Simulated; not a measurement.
# BH2− (singlet): one geometry, many settings at distance B1–H2 = 0.995 Å

Aim: run BH2− (singlet) at one geometry under a spread of methods and options, and see what each costs and gives.

Program: an electronic-structure code, Gaussian basis. Level of theory: the settings change from run to run. These are calculated values, not measurements.

16 further runs of the same task are left out: 2 for a known fault of the program, 13 that didn't finish, 1 set aside as unsound or not needed.

## (1) The geometry

The geometry derives from a PBE0/def2-TZVPD stationary point (not a proven minimum). One bond is set to the value named and the two fragments are kept rigid.

3 atoms, charge -1, spin multiplicity 1.

Atoms are counted from 1 here; the program's logs count them from 0.

Bond lengths: B1–H2 0.995 Å, B1–H3 1.247 Å. Angles: H2–B1–H3 102.0°.

## (2) HF/6-31++G**

File in.yaml:

```yaml
crystal:
  periodic: [false, false, false]
  atoms:
    - {symbol: B, position_ang: [0.000000, -0.110898, -0.015395]}
    - {symbol: H, position_ang: [0.000000, 0.515391, -0.788561]}
    - {symbol: H, position_ang: [0.000000, 0.674084, 0.953681]}
basis:
  gaussian: {orbitals: "6-31++G**"}
total_charge: -1
magnetization: {spin_polarized: true, initial_magnetization: 0}
hamiltonian: {xc: hf}
output: {forces: true, orbitals: {seedname: orbitals}}
```

Run with:

```bash
> dft run in.yaml --threads 1 --pin off --events-out ev --progress --plain --max-ram 2393MiB
```

Log:

```text
Functional definition: HF
  name "HF"
  cite "Fock, Z. Phys. 61, 126 (1930) doi:10.1007/BF01340294"
  parent pbe
  exchange = exact_x
  correlation = 0
277 factors; integrals over basis functions are off by at most 9.8e-4 eV
mean field evaluation 1: about -697.8815 eV, gradient 8.5e0 eV
mean field evaluation 2: about -697.8796 eV, gradient 8.5e0 eV
mean field evaluation 4: about -698.7547 eV, gradient 9.9e-1 eV
mean field evaluation 8: about -698.7889 eV, gradient 4.7e-3 eV
mean field evaluation 16: about -698.7923 eV, gradient 1.4e-1 eV
mean field evaluation 32: about -698.7968 eV, gradient 1.1e-2 eV
mean field evaluation 64: about -697.1293 eV, gradient 1.5e1 eV
mean field evaluation 96: about -699.0245 eV, gradient 2.1e-1 eV
mean field evaluation 128: about -698.7565 eV, gradient 9.9e-1 eV
mean field -699.03914071 eV, -25.6892145955 hartree, gradient 9.0e-6 eV, S^2 0.671178; 8 other end points of the search recorded, 0 dependent functions left out
the calculation of the forces begins
reference -699.03914071 eV, -25.6892145955 hartree; 4, 4 occupied and 27, 27 virtual orbitals, 277 factors
Total energy: -699.03914071 eV, -25.6892145955 hartree
Atom 0 at     0.000000    -0.110898    -0.015395 Å, force    -0.000000    -4.396801     7.117503 eV/Å
Atom 1 at     0.000000     0.515391    -0.788561 Å, force     0.000000     4.971600    -7.474900 eV/Å
Atom 2 at     0.000000     0.674084     0.953681 Å, force     0.000000    -0.574799     0.357397 eV/Å
Dipole moment:     0.000002     0.696293    -0.096406 e Å
```

Wall time 0.3 s (1 thread of Arm Neoverse V1, shared host).

From the report: ⟨S²⟩ of the determinant 0.671 (pure singlet: 0.00). The determinant is far from a pure spin state, so its energy mixes those of several spin states (harmless only where they are near-degenerate, as at dissociation).

## (3) CCSD(T) on RHF/def2-mTZVP

File in.yaml:

```yaml
crystal:
  periodic: [false, false, false]
  atoms:
    - {symbol: B, position_ang: [0.000000, -0.110898, -0.015395]}
    - {symbol: H, position_ang: [0.000000, 0.515391, -0.788561]}
    - {symbol: H, position_ang: [0.000000, 0.674084, 0.953681]}
basis:
  gaussian: {orbitals: def2-mTZVP}
total_charge: -1
magnetization: {spin_polarized: false}
hamiltonian: {pseudopotentials: {relativity: none}}
correlation: {method: ccsd_t, electrons: valence}
scf: {lower_state_search: off}
```

Same command.

Log, shortened:

```text
Functional definition: HF
  name "HF"
  cite "Fock, Z. Phys. 61, 126 (1930) doi:10.1007/BF01340294"
  parent pbe
[...]
247 factors; integrals over basis functions are off by at most 1.0e-3 eV
[...]
mean field -698.72498197 eV, -25.6776694747 hartree, gradient 8.4e-6 eV, S^2 0.000000; 0 other end points of the search recorded, 0 dependent functions left out
1 core orbitals not correlated: weight in the atoms' cores, before any rotation towards them, 1.000 or more for the frozen orbitals, at most 0.000 for the correlated occupied ones
reference -698.72498197 eV, -25.6776694747 hartree; 3, 3 occupied and 21, 21 virtual orbitals, 247 factors
second order -2.15760175 eV of doubles, -0.00000000 eV of singles
cycle   1  -2.52419098 eV  change   -3.7e-1 eV  update   5.7e-2
[...]
cycle  10  -2.72352951 eV  change   -3.7e-6 eV  update   4.2e-6
perturbative correction -0.07576005 eV, -0.0027841307 hartree
Total energy: -701.52427154 eV, -25.7805414688 hartree
Checks for a lower state left out: stability, starts, cluster_reference, orbital_swaps, neighbouring_geometries, increment
```

It took 0.15 s on 1 thread of Arm Neoverse V1, shared host.

From the report: correlation -2.7993 eV; T1 0.012; largest double amplitude 0.12.

## (4) MP2 on UHF/cc-pVDZ

File in.yaml:

```yaml
crystal:
  periodic: [false, false, false]
  atoms:
    - {symbol: B, position_ang: [0.000000, -0.110898, -0.015395]}
    - {symbol: H, position_ang: [0.000000, 0.515391, -0.788561]}
    - {symbol: H, position_ang: [0.000000, 0.674084, 0.953681]}
basis:
  gaussian: {orbitals: cc-pVDZ}
total_charge: -1
magnetization: {spin_polarized: true, initial_magnetization: 0}
correlation: {method: mp2, electrons: outside_noble_gas}
scf: {lower_state_search: off}
output: {forces: true}
```

Launched as before.

Log, shortened:

```text
Functional definition: HF
  name "HF"
  cite "Fock, Z. Phys. 61, 126 (1930) doi:10.1007/BF01340294"
  parent pbe
[...]
218 factors; integrals over basis functions are off by at most 1.1e-3 eV
[...]
mean field -698.55745491 eV, -25.6715129687 hartree, gradient 4.3e-6 eV, S^2 0.743344; 1 other end points of the search recorded, 0 dependent functions left out
1 core orbitals not correlated: weight in the atoms' cores, before any rotation towards them, 1.000 or more for the frozen orbitals, at most 0.000 for the correlated occupied ones
reference -698.55745491 eV, -25.6715129687 hartree; 3, 3 occupied and 20, 20 virtual orbitals, 218 factors
second order -2.29257394 eV of doubles, -0.00000000 eV of singles
[...]
Total energy: -700.85002885 eV, -25.7557635072 hartree
Atom 0 at     0.000000    -0.110898    -0.015395 Å, force    -0.000000    -5.603479     7.442992 eV/Å
Atom 1 at     0.000000     0.515391    -0.788561 Å, force     0.000000     5.737929    -8.040371 eV/Å
Atom 2 at     0.000000     0.674084     0.953681 Å, force     0.000000    -0.134450     0.597380 eV/Å
Dipole moment:     0.000000     0.416329    -0.102527 e Å
Checks for a lower state left out: starts, cluster_reference, orbital_swaps, neighbouring_geometries, increment
```

It took 0.15 s on 1 thread of Arm Neoverse V1, shared host.

From the report: ⟨S²⟩ of the determinant 0.743 (pure singlet: 0.00). The determinant is far from a pure spin state, so its energy mixes those of several spin states (harmless only where they are near-degenerate, as at dissociation).

## (5) CISD/def2-TZVP

File in.yaml:

```yaml
crystal:
  periodic: [false, false, false]
  atoms:
    - {symbol: B, position_ang: [0.000000, -0.110898, -0.015395]}
    - {symbol: H, position_ang: [0.000000, 0.515391, -0.788561]}
    - {symbol: H, position_ang: [0.000000, 0.674084, 0.953681]}
basis:
  gaussian: {orbitals: def2-TZVP, fitting: {mean_field: def2-universal-jkfit}}
total_charge: -1
hamiltonian: {pseudopotentials: {relativity: none}}
correlation: {active_space: {ras: {orbitals: [3, 0, 39], electrons: 6, max_holes: 2, max_particles: 2}, fixed_orbitals: true}}
```

The command is unchanged.

Log:

```text
Functional definition: HF
  name "HF"
  cite "Fock, Z. Phys. 61, 126 (1930) doi:10.1007/BF01340294"
  parent pbe
  exchange = exact_x
  correlation = 0
111 factors; integrals over basis functions are off by at most 5.1e-1 eV
mean field evaluation 1: about -698.0357 eV, gradient 1.2e1 eV
mean field evaluation 2: about -698.7556 eV, gradient 3.6e0 eV
mean field evaluation 4: about -698.8545 eV, gradient 3.4e-1 eV
mean field evaluation 8: about -698.8575 eV, gradient 6.3e-7 eV
mean field -698.85748907 eV, -25.6825390206 hartree, gradient 6.3e-7 eV, S^2 0.000000; 0 other end points of the search recorded, 0 dependent functions left out
reference -698.85748907 eV, -25.6825390206 hartree; 4, 4 occupied and 39, 39 virtual orbitals, 111 factors
state -702.42382789 eV, -25.8135995548 hartree
Total energy: -702.42382789 eV, -25.8135995548 hartree
```

It took 0.48 s on 1 thread of Arm Neoverse V1, shared host.

From the report: 10,522 determinants.

## (6) CCSD/6-31G*

File in.yaml:

```yaml
crystal:
  periodic: [false, false, false]
  atoms:
    - {symbol: B, position_ang: [0.000000, -0.110898, -0.015395]}
    - {symbol: H, position_ang: [0.000000, 0.515391, -0.788561]}
    - {symbol: H, position_ang: [0.000000, 0.674084, 0.953681]}
basis:
  gaussian: {orbitals: "6-31G*"}
total_charge: -1
magnetization: {spin_polarized: true, initial_magnetization: 0}
hamiltonian: {xc: {name: B3LYP}}
correlation: {method: ccsd, electrons: valence}
scf: {lower_state_search: full}
output: {forces: true}
```

Launched as before.

Log, shortened:

```text
Functional definition: B3LYP
  name "B3LYP"
  cite "Stephens, Devlin, Chabalowski & Frisch, J. Phys. Chem. 98, 11623 (1994) doi:10.1021/j100096a001"
  cite "Becke, Phys. Rev. A 38, 3098 (1988) doi:10.1103/PhysRevA.38.3098"
  cite "Lee, Yang & Parr, Phys. Rev. B 37, 785 (1988) doi:10.1103/PhysRevB.37.785"
  cite "Vosko, Wilk & Nusair, Can. J. Phys. 58, 1200 (1980) doi:10.1139/p80-159"
[...]
203 factors; integrals over basis functions are off by at most 6.7e-4 eV
[...]
mean field -703.87922926 eV, -25.8670845690 hartree, gradient 2.2e-6 eV, S^2 0.648848; 6 other end points of the search recorded, 0 dependent functions left out
1 core orbitals not correlated: weight in the atoms' cores, before any rotation towards them, 1.000 or more for the frozen orbitals, at most 0.000 for the correlated occupied ones
reference -697.88448874 eV, -25.6467819181 hartree; 3, 3 occupied and 15, 15 virtual orbitals, 203 factors
second order -1.86870976 eV of doubles, -0.04938326 eV of singles
cycle   1  -2.22648008 eV  change   -3.1e-1 eV  update   4.1e-2
[...]
cycle  17  -2.37784875 eV  change   -3.5e-7 eV  update   4.6e-7
WARN: the results are in doubt because among natural orbitals the method converges to other amplitudes
[...]
Total energy: -700.26233749 eV, -25.7341662479 hartree
Atom 0 at     0.000000    -0.110898    -0.015395 Å, force     0.000000    -4.829495     7.238645 eV/Å
Atom 1 at     0.000000     0.515391    -0.788561 Å, force    -0.000000     5.238267    -7.788778 eV/Å
Atom 2 at     0.000000     0.674084     0.953681 Å, force    -0.000000    -0.408772     0.550133 eV/Å
Dipole moment:    -0.000000     0.264616    -0.091912 e Å
In doubt: among natural orbitals the method converges to other amplitudes
```

Run time: 1.3 s. Hardware: 1 thread of Arm Neoverse V1, shared host.

From the report: ⟨S²⟩ of the determinant 0.649 (pure singlet: 0.00); correlation -2.3778 eV; T1 0.071; largest double amplitude 0.23. The determinant is far from a pure spin state, so its energy mixes those of several spin states (harmless only where they are near-degenerate, as at dissociation). The orbitals are Kohn-Sham ones, so correlation energy and T1 don't compare with those on Hartree-Fock orbitals. The program marks this result as in doubt; its last lines say why.

## (7) CCSDT(Q)/B on RHF/6-31++G**

File in.yaml:

```yaml
crystal:
  periodic: [false, false, false]
  atoms:
    - {symbol: B, position_ang: [0.000000, -0.110898, -0.015395]}
    - {symbol: H, position_ang: [0.000000, 0.515391, -0.788561]}
    - {symbol: H, position_ang: [0.000000, 0.674084, 0.953681]}
basis:
  gaussian: {orbitals: "6-31++G**"}
total_charge: -1
magnetization: {spin_polarized: false}
correlation: {method: ccsdt_q_b, electrons: outside_noble_gas, diis_vectors: 1}
```

Launched as before.

Log, shortened:

```text
Functional definition: HF
  name "HF"
  cite "Fock, Z. Phys. 61, 126 (1930) doi:10.1007/BF01340294"
  parent pbe
[...]
504 factors; integrals over basis functions are off by at most 1.7e-7 eV
[...]
a density is far from that of the atoms, so the factors are made again for it
536 factors; integrals over basis functions are off by at most 1.7e-7 eV
[...]
mean field -698.78884890 eV, -25.6800165411 hartree, gradient 7.2e-7 eV, S^2 0.000000; 4 other end points of the search recorded, 0 dependent functions left out; unrestricted orbitals would lower it
determinant -698.78884890 eV, -25.6800165411 hartree, with singles and doubles -702.02848076 eV, -25.7990708160 hartree
determinant -695.77837540 eV, -25.5693836803 hartree, with singles and doubles -699.01212288 eV, -25.6882217083 hartree
1 core orbitals not correlated: weight in the atoms' cores, before any rotation towards them, 1.000 or more for the frozen orbitals, at most 0.000 for the correlated occupied ones
reference -698.78884890 eV, -25.6800165411 hartree; 3, 3 occupied and 27, 27 virtual orbitals, 536 factors
second order -2.60485962 eV of doubles, -0.00000000 eV of singles
cycle   1  -3.02129123 eV  change   -4.2e-1 eV  update   6.5e-2
[...]
cycle  41  -3.32590490 eV  change   -1.4e-7 eV  update   3.3e-7
perturbative correction -0.00372382 eV, -0.0001368478 hartree
Total energy: -702.11847762 eV, -25.8023781394 hartree
```

It took 2.1 s on 1 thread of Arm Neoverse V1, shared host.

From the report: correlation -3.3296 eV; T1 0.014; largest double amplitude 0.15.

## (8) BCCD on UHF/cc-pVTZ

File in.yaml:

```yaml
crystal:
  periodic: [false, false, false]
  atoms:
    - {symbol: B, position_ang: [0.000000, -0.110898, -0.015395]}
    - {symbol: H, position_ang: [0.000000, 0.515391, -0.788561]}
    - {symbol: H, position_ang: [0.000000, 0.674084, 0.953681]}
basis:
  gaussian: {orbitals: cc-pVTZ}
total_charge: -1
magnetization: {spin_polarized: true, initial_magnetization: 0}
correlation: {method: bccd, electrons: valence}
```

Launched as before.

Log, shortened:

```text
Functional definition: HF
  name "HF"
  cite "Fock, Z. Phys. 61, 126 (1930) doi:10.1007/BF01340294"
  parent pbe
[...]
323 factors; integrals over basis functions are off by at most 1.7e-3 eV
[...]
mean field -699.09949031 eV, -25.6914324022 hartree, gradient 4.6e-6 eV, S^2 0.733085; 11 other end points of the search recorded, 0 dependent functions left out
determinant -699.09949031 eV, -25.6914324022 hartree, with singles and doubles -702.66413054 eV, -25.8224305147 hartree
determinant -698.48921911 eV, -25.6690053493 hartree, with singles and doubles -702.24094628 eV, -25.8068787797 hartree
determinant -699.09949031 eV, -25.6914324022 hartree, with singles and doubles -702.60452499 eV, -25.8202400508 hartree
determinant -698.48921911 eV, -25.6690053493 hartree, with singles and doubles -702.16913951 eV, -25.8042399297 hartree
1 core orbitals not correlated: weight in the atoms' cores, before any rotation towards them, 1.000 or more for the frozen orbitals, at most 0.000 for the correlated occupied ones
reference -699.09949031 eV, -25.6914324022 hartree; 3, 3 occupied and 54, 54 virtual orbitals, 323 factors
second order -2.91300156 eV of doubles, -0.00000000 eV of singles
cycle   1  -3.51314269 eV  change   -8.1e-3 eV  update   1.2e-2
[...]
cycle  15  -3.50300350 eV  change   -1.4e-6 eV  update   2.1e-6
Total energy: -702.60249381 eV, -25.8201654063 hartree
```

Wall time 3.7 s (1 thread of Arm Neoverse V1, shared host).

From the report: ⟨S²⟩ of the determinant 0.733 (pure singlet: 0.00); correlation -3.5030 eV; largest double amplitude 0.05. The determinant is far from a pure spin state, so its energy mixes those of several spin states (harmless only where they are near-degenerate, as at dissociation).

## (9) BCCD on UHF/def2-SVP

Changes to in.yaml since step 8:

```diff
@@ -7,5 +7,5 @@
 basis:
-  gaussian: {orbitals: cc-pVTZ}
+  gaussian: {orbitals: def2-SVP}
 total_charge: -1
 magnetization: {spin_polarized: true, initial_magnetization: 0}
-correlation: {method: bccd, electrons: valence}
+correlation: {method: bccd, electrons: outside_noble_gas}
```

The command is unchanged.

Log, shortened:

```text
Functional definition: HF
  name "HF"
  cite "Fock, Z. Phys. 61, 126 (1930) doi:10.1007/BF01340294"
  parent pbe
[...]
249 factors; integrals over basis functions are off by at most 9.7e-4 eV
[...]
mean field -698.05317647 eV, -25.6529810777 hartree, gradient 1.9e-6 eV, S^2 0.735359; 10 other end points of the search recorded, 0 dependent functions left out
determinant -698.05317647 eV, -25.6529810777 hartree, with singles and doubles -700.87724557 eV, -25.7567637031 hartree
determinant -697.37482148 eV, -25.6280519917 hartree, with singles and doubles -700.54436707 eV, -25.7445306438 hartree
determinant -698.05317647 eV, -25.6529810777 hartree, with singles and doubles -700.87751939 eV, -25.7567737656 hartree
determinant -697.37482148 eV, -25.6280519917 hartree, with singles and doubles -700.56369522 eV, -25.7452409403 hartree
1 core orbitals not correlated: weight in the atoms' cores, before any rotation towards them, 1.000 or more for the frozen orbitals, at most 0.000 for the correlated occupied ones
reference -698.05317647 eV, -25.6529810777 hartree; 3, 3 occupied and 20, 20 virtual orbitals, 249 factors
second order -2.25657988 eV of doubles, -0.00000000 eV of singles
cycle   1  -2.82409591 eV  change    2.5e-4 eV  update   3.5e-3
[...]
cycle  11  -2.82302205 eV  change    1.4e-7 eV  update   3.9e-6
Total energy: -700.87619852 eV, -25.7567252247 hartree
```

Wall time 0.72 s (1 thread of Arm Neoverse V1, shared host).

From the report: ⟨S²⟩ of the determinant 0.735 (pure singlet: 0.00); correlation -2.8230 eV; largest double amplitude 0.06. The determinant is far from a pure spin state, so its energy mixes those of several spin states (harmless only where they are near-degenerate, as at dissociation).

## (10) CCSDT on UHF/6-31++G**

Changes to in.yaml since step 9:

```diff
@@ -7,5 +7,6 @@
 basis:
-  gaussian: {orbitals: def2-SVP}
+  gaussian: {orbitals: "6-31++G**"}
 total_charge: -1
 magnetization: {spin_polarized: true, initial_magnetization: 0}
-correlation: {method: bccd, electrons: outside_noble_gas}
+correlation: {method: ccsdt, electrons: outside_noble_gas, diis_vectors: 2}
+scf: {lower_state_search: off}
```

The command is unchanged.

Log, shortened:

```text
Functional definition: HF
  name "HF"
  cite "Fock, Z. Phys. 61, 126 (1930) doi:10.1007/BF01340294"
  parent pbe
[...]
504 factors; integrals over basis functions are off by at most 1.7e-7 eV
[...]
a density is far from that of the atoms, so the factors are made again for it
536 factors; integrals over basis functions are off by at most 1.7e-7 eV
[...]
mean field -698.78884890 eV, -25.6800165411 hartree, gradient 1.2e-6 eV, S^2 0.000000; 1 other end points of the search recorded, 0 dependent functions left out
1 core orbitals not correlated: weight in the atoms' cores, before any rotation towards them, 1.000 or more for the frozen orbitals, at most 0.000 for the correlated occupied ones
reference -698.78884890 eV, -25.6800165411 hartree; 3, 3 occupied and 27, 27 virtual orbitals, 536 factors
second order -2.60485961 eV of doubles, -0.00000000 eV of singles
cycle   1  -3.02129125 eV  change   -4.2e-1 eV  update   6.5e-2
[...]
cycle  29  -3.32590589 eV  change    2.0e-7 eV  update   3.4e-7
Total energy: -702.11475479 eV, -25.8022413281 hartree
Checks for a lower state left out: stability, starts, cluster_reference, orbital_swaps, neighbouring_geometries, increment
```

Run time: 2.7 s. Hardware: 1 thread of Arm Neoverse V1, shared host.

From the report: ⟨S²⟩ of the determinant 0.000 (pure singlet: 0.00); correlation -3.3259 eV; T1 0.014; largest double amplitude 0.15.

## (11) All runs side by side

Where basis and cores are those of an earlier FCI/6-31++G** run (-702.1193 eV), and the state is the same kind, the miss against it is given. † marks a result that the program doubts.

```csv
level,correlated,functions,energy (eV),from FCI (meV),time
HF/6-31++G**,,31,-699.0391,3080.1,0.3 s
CCSD(T) on RHF/def2-mTZVP,valence,25,-701.5243,,0.15 s
MP2 on UHF/cc-pVDZ,outside noble gas,24,-700.8500,,0.15 s
CISD/def2-TZVP,outside noble gas,43,-702.4238,,0.48 s
CCSD/6-31G* (on B3LYP orbitals) †,valence,19,-700.2623,,1.3 s
CCSDT(Q)/B on RHF/6-31++G**,outside noble gas,31,-702.1185,0.8,2.1 s
BCCD on UHF/cc-pVTZ,valence,58,-702.6025,,3.7 s
BCCD on UHF/def2-SVP,outside noble gas,24,-700.8762,,0.72 s
CCSDT on UHF/6-31++G**,outside noble gas,31,-702.1148,4.5,2.7 s
```

## (12) Outcome

| quantity | value |
| --- | --- |
| runs | 9 |
| quickest | CCSD(T) on RHF/def2-mTZVP, 0.15 s |
| slowest | BCCD on UHF/cc-pVTZ, 3.7 s |

What this shows: Total energies in different bases, with other cores or another treatment of relativity can't be set against each other. BCCD on UHF/cc-pVTZ took 25 times as long as CCSD(T) on RHF/def2-mTZVP; the jobs differ in more than the method. Among the correlated runs with a miss given, it spans +1 to +5 meV. Hartree-Fock, CASSCF and CASCI lack dynamic correlation by design.
